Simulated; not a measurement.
According to PBEsol (plane waves, PAW), Si$_{2}$N$_{2}$O in the orthorhombic phase (Cmc2_1; Si on 8b, N on 8b, O on 4a) relaxes to a = 8.921 Å, b = 5.517 Å, c = 4.865 Å. Si has 4 nearest neighbours from 1.63 Å (tetrahedral); N has 3 nearest neighbours from 1.73 Å (trigonal planar); O has 2 nearest neighbours from 1.63 Å (bent). Against the elements it lies at -165 kJ/mol-atom, with no fitted shifts.

It is gapped at this level: 4.94 eV (direct). The valence maximum lies at Γ and the conduction minimum at Γ. HSE06 on the same cell gives 6.54 eV. Electrons at the band edge weigh 0.43, 0.46, 0.49 mₑ (principal values). The hole mass is 1.7, 2.6, 3.4 mₑ (principal values).

The elastic constants imply a Debye temperature near 830 K. Born charges are Si +3.33, N -2.34, O -1.99 e. Bader charges are Si +3.16, N -2.34, O -1.66 e.

Measured, for comparison: gap (eV) 5.40 [optical gap; temperature not stated; as given in arXiv:2009.06932] against 4.94; HSE06 6.54; ΔH_f (eV/atom) -1.96 [room temperature; 298 K; as given in McBride, Gordon, Reno, NASA TM-4513 (1993)] against -1.71. The calculation is for a static lattice.

The workflow started from a Materials Project entry (that database holds measured and hypothetical structures alike); the Crystallography Open Database files this formula in space group No. 36, but the cells were not matched. Whether it is the stable phase at ambient conditions was not checked. Symmetry was held in the PBEsol relaxation; its stability against distortions is not shown here. The references are the lowest solids computed at this level, not always the standard phases (solids in place of the gases).

Potentials: the later of the program's two PAW sets.
